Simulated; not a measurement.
# NH₄+ (singlet): correlated methods under varied settings at distance N1–H4 = 1.858 Å

What do other methods and options give for NH₄+ (singlet) at this geometry, and how long do they take?

The runs use an electronic-structure code, Gaussian basis; the settings change from run to run.

18 further runs of the same task are left out: 15 that didn't finish, 3 set aside as unsound or not needed.

**1. What is computed**

The geometry derives from a PBE0/def2-TZVP stationary point (not a proven minimum). One bond is set to the value named and the two fragments are kept rigid.

5 atoms, charge 1, spin multiplicity 1.

Atoms are counted from 1 here; the program's logs count them from 0.

Bond lengths: N1–H2 1.024 Å, N1–H3 1.024 Å, N1–H5 1.024 Å. Angles: H2–N1–H3 109.5°, H2–N1–H5 109.5°, H3–N1–H5 109.5°.

**2. CASSCF(6,4)/cc-pVDZ**

in.yaml

```yaml
crystal:
  periodic: [false, false, false]
  atoms:
    - {symbol: N, position_ang: [0.026830, -0.026858, 0.027070]}
    - {symbol: H, position_ang: [0.617173, 0.565444, 0.617284]}
    - {symbol: H, position_ang: [-0.566091, -0.615104, 0.618754]}
    - {symbol: H, position_ang: [-1.042309, 1.043398, -1.051660]}
    - {symbol: H, position_ang: [0.618391, -0.620511, -0.560561]}
basis:
  gaussian: {orbitals: cc-pVDZ}
total_charge: 1
correlation: {active_space: {window: {electrons: 6, orbitals: 4}, states: [{multiplicity: 1, weights: [1, 1]}, {multiplicity: 3, weights: [1]}]}}
```

Launch:

```bash
$ dft run in.yaml --threads 1 --pin off --events-out ev --progress --plain --max-ram 2393MiB
```

Output:

```text
Functional definition: HF
  name "HF"
  cite "Fock, Z. Phys. 61, 126 (1930) doi:10.1007/BF01340294"
  parent pbe
  exchange = exact_x
  correlation = 0
634 factors; integrals over basis functions are off by at most 1.8e-7 eV
mean field evaluation 1: about -1527.8528 eV, gradient 5.3e1 eV
mean field evaluation 2: about -1527.8516 eV, gradient 5.3e1 eV
mean field evaluation 4: about -1534.2577 eV, gradient 2.3e0 eV
mean field evaluation 8: about -1534.2885 eV, gradient 9.1e-5 eV
mean field -1534.28846272 eV, -56.3840610268 hartree, gradient 1.7e-6 eV, S^2 0.000000; 0 other end points of the search recorded, 0 dependent functions left out
reference -1534.28846272 eV, -56.3840610268 hartree; 5, 5 occupied and 29, 29 virtual orbitals, 634 factors
state -1535.35743939 eV, -56.4233451949 hartree
state -1526.92083106 eV, -56.1133055575 hartree
state -1532.34523413 eV, -56.3126486934 hartree
Total energy: -1531.54116819 eV, -56.2830998153 hartree
```

It took 0.33 s on 1 thread of Arm Neoverse V2, shared host.

From the report: 16 determinants; active occupations (of the averaged states) 2.00, 2.00, 1.33, 0.67.

**3. CCSD(T) on RHF/cc-pVTZ**

Changes to in.yaml since step 2:

```diff
@@ -9,4 +9,5 @@
 basis:
-  gaussian: {orbitals: cc-pVDZ}
+  gaussian: {orbitals: cc-pVTZ}
 total_charge: 1
-correlation: {active_space: {window: {electrons: 6, orbitals: 4}, states: [{multiplicity: 1, weights: [1, 1]}, {multiplicity: 3, weights: [1]}]}}
+magnetization: {spin_polarized: false}
+correlation: {method: ccsd_t, electrons: outside_noble_gas}
```

The command is unchanged.

Output:

```text
Functional definition: HF
  name "HF"
  cite "Fock, Z. Phys. 61, 126 (1930) doi:10.1007/BF01340294"
  parent pbe
  exchange = exact_x
  correlation = 0
476 factors; integrals over basis functions are off by at most 9.9e-4 eV
mean field evaluation 1: about -1527.7011 eV, gradient 5.9e1 eV
mean field evaluation 2: about -1527.7011 eV, gradient 5.9e1 eV
mean field evaluation 4: about -1534.7499 eV, gradient 2.5e0 eV
mean field evaluation 8: about -1534.7852 eV, gradient 1.4e-4 eV
mean field evaluation 16: about -1534.7879 eV, gradient 1.4e-1 eV
mean field -1534.78519222 eV, -56.4023154993 hartree, gradient 2.9e-6 eV, S^2 0.000000; 0 other end points of the search recorded, 0 dependent functions left out; unrestricted orbitals would lower it
1 core orbitals not correlated: weight in the atoms' cores, before any rotation towards them, 1.000 or more for the frozen orbitals, at most 0.000 for the correlated occupied ones
reference -1534.78519222 eV, -56.4023154993 hartree; 4, 4 occupied and 81, 81 virtual orbitals, 476 factors
second order -6.77240222 eV of doubles, -0.00000000 eV of singles
cycle   1  -6.91482847 eV  change   -1.4e-1 eV  update   6.2e-2
cycle   2  -7.14902571 eV  change   -2.3e-1 eV  update   2.9e-2
cycle   3  -7.22927883 eV  change   -8.0e-2 eV  update   1.6e-2
cycle   4  -7.22758139 eV  change    1.7e-3 eV  update   4.5e-3
cycle   5  -7.22868194 eV  change   -1.1e-3 eV  update   2.0e-3
cycle   6  -7.22812569 eV  change    5.6e-4 eV  update   3.7e-4
cycle   7  -7.22801366 eV  change    1.1e-4 eV  update   8.7e-5
cycle   8  -7.22801382 eV  change   -1.6e-7 eV  update   2.6e-5
cycle   9  -7.22799317 eV  change    2.1e-5 eV  update   6.1e-6
cycle  10  -7.22799085 eV  change    2.3e-6 eV  update   1.6e-6
perturbative correction -0.26938256 eV, -0.0098996264 hartree
Total energy: -1542.28256563 eV, -56.6778388903 hartree
```

Wall time 0.93 s (1 thread of Arm Neoverse V2, shared host).

From the report: correlation -7.4974 eV; T1 0.018; largest double amplitude 0.19.

**4. CCSDT(Q)/B on UHF/6-31G**

Changes to in.yaml since step 3:

```diff
@@ -9,5 +9,6 @@
 basis:
-  gaussian: {orbitals: cc-pVTZ}
+  gaussian: {orbitals: 6-31G}
 total_charge: 1
-magnetization: {spin_polarized: false}
-correlation: {method: ccsd_t, electrons: outside_noble_gas}
+magnetization: {spin_polarized: true, initial_magnetization: 0}
+correlation: {method: ccsdt_q_b, electrons: all}
+output: {forces: true}
```

The command is unchanged.

Output:

```text
Functional definition: HF
  name "HF"
  cite "Fock, Z. Phys. 61, 126 (1930) doi:10.1007/BF01340294"
  parent pbe
  exchange = exact_x
  correlation = 0
400 factors; integrals over basis functions are off by at most 3.1e-8 eV
mean field evaluation 1: about -1527.5197 eV, gradient 3.6e1 eV
mean field evaluation 2: about -1527.5174 eV, gradient 3.6e1 eV
mean field evaluation 4: about -1533.5483 eV, gradient 1.2e0 eV
mean field evaluation 8: about -1533.5691 eV, gradient 4.6e-5 eV
mean field evaluation 16: about -1533.8746 eV, gradient 5.6e-2 eV
mean field evaluation 32: about -1533.5691 eV, gradient 3.0e-5 eV
mean field evaluation 64: about -1533.3653 eV, gradient 5.2e0 eV
mean field evaluation 96: about -1533.8744 eV, gradient 3.0e-4 eV
mean field -1533.87442122 eV, -56.3688452822 hartree, gradient 1.7e-6 eV, S^2 0.482368; 5 other end points of the search recorded, 0 dependent functions left out
determinant -1533.87442122 eV, -56.3688452822 hartree, with singles and doubles -1537.92288048 eV, -56.5176234159 hartree
determinant -1533.56914760 eV, -56.3576266839 hartree, with singles and doubles -1537.96338738 eV, -56.5191120174 hartree
determinant -1533.87442122 eV, -56.3688452822 hartree, with singles and doubles -1537.95149221 eV, -56.5186748777 hartree
determinant -1533.56914760 eV, -56.3576266839 hartree, with singles and doubles -1537.96295446 eV, -56.5190961077 hartree
reference -1533.56914760 eV, -56.3576266839 hartree; 5, 5 occupied and 12, 12 virtual orbitals, 400 factors
second order -3.82468082 eV of doubles, -0.00000000 eV of singles
cycle   1  -4.01674175 eV  change   -1.9e-1 eV  update   8.1e-2
cycle   2  -4.33083600 eV  change   -3.1e-1 eV  update   4.2e-2
cycle   3  -4.50690574 eV  change   -1.8e-1 eV  update   2.5e-2
cycle   4  -4.48467039 eV  change    2.2e-2 eV  update   5.5e-3
cycle   5  -4.48439821 eV  change    2.7e-4 eV  update   2.7e-3
cycle   6  -4.48482897 eV  change   -4.3e-4 eV  update   4.6e-4
cycle   7  -4.48470554 eV  change    1.2e-4 eV  update   9.2e-5
cycle   8  -4.48469873 eV  change    6.8e-6 eV  update   3.2e-5
cycle   9  -4.48467915 eV  change    2.0e-5 eV  update   1.1e-5
cycle  10  -4.48467454 eV  change    4.6e-6 eV  update   3.0e-6
cycle  11  -4.48467532 eV  change   -7.9e-7 eV  update   1.1e-6
perturbative correction -0.01466233 eV, -0.0005388306 hartree
the calculation of the forces begins
Total energy: -1538.06848525 eV, -56.5229742927 hartree
Atom 0 at     0.026830    -0.026858     0.027070 Å, force    -1.151597     1.152806    -1.161934 eV/Å
Atom 1 at     0.617173     0.565444     0.617284 Å, force    -0.129809     0.826008    -0.134163 eV/Å
Atom 2 at    -0.566091    -0.615104     0.618754 Å, force    -0.825875     0.131538    -0.133298 eV/Å
Atom 3 at    -1.042309     1.043398    -1.051660 Å, force     2.236374    -2.238710     2.256437 eV/Å
Atom 4 at     0.618391    -0.620511    -0.560561 Å, force    -0.129093     0.128358    -0.827042 eV/Å
Dipole moment:    -0.090259     0.090353    -0.091068 e Å
```

It took 10 s on 1 thread of Arm Neoverse V2, shared host.

From the report: ⟨S²⟩ of the determinant 0.000 (pure singlet: 0.00); correlation -4.4993 eV; T1 0.027; largest double amplitude 0.23.

**5. The runs in one table**

```tsv
level	correlated	functions	energy (eV)	time
CASSCF(6,4)/cc-pVDZ (mean of several states)		34	-1531.5412	0.33 s
CCSD(T) on RHF/cc-pVTZ	outside noble gas	86	-1542.2826	0.93 s
CCSDT(Q)/B on UHF/6-31G	all	17	-1538.0685	10 s
```

**6. Results**

```
quantity                                                 value
    runs                                                     3
quickest  CASSCF(6,4)/cc-pVDZ (mean of several states), 0.33 s
 slowest                         CCSDT(Q)/B on UHF/6-31G, 10 s
```

Total energies in different bases, with other cores or another treatment of relativity can't be set against each other. CCSDT(Q)/B on UHF/6-31G took 30 times as long as CASSCF(6,4)/cc-pVDZ (mean of several states); the jobs differ in more than the method.
